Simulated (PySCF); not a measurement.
For diamond, PBE (GTH pseudopotentials, Gaussian basis; PySCF; lattice constant and bulk modulus with an all-electron correction) gives:

- lattice constant a = 3.572 Å
- bulk modulus = 435 GPa
- band gap at the measured cell = 4.15 eV

### Question
What does PBE0 (GTH pseudopotentials made for PBE, no all-electron correction, Gaussian basis; PySCF) give for the same quantities?

### Answer

- lattice constant a: 3.549 Å (drops by 0.6 %)
- bulk modulus: 468 GPa (goes up by 7.6 %)
- band gap at the measured cell: 6.20 eV (rises by 2.05 eV)

For comparison: lattice constant a 3.553 Å (measured, static lattice: zero-point anharmonic expansion removed, our sources range from 3.543 to 3.555; as tabulated in Mejia-Rodriguez and Trickey (2018), arXiv:1807.09216); bulk modulus 455 GPa (measured, 0 K value with the zero-point phonon effect removed; as tabulated in Mejia-Rodriguez and Trickey (2018), arXiv:1807.09216); band gap 5.48 eV (measured, low temperature, zero-point motion not removed; as tabulated in arXiv:1206.3780).

Changes are worked out from the printed values. Those in lattice constant and bulk modulus also hold the all-electron correction, which only the PBE values have.

Unless a cell is named, each level is at its own relaxed cell (PBE 5.70, PBE0 5.59 Å³/atom).

Density-functional gaps are differences of (generalised) Kohn–Sham levels.
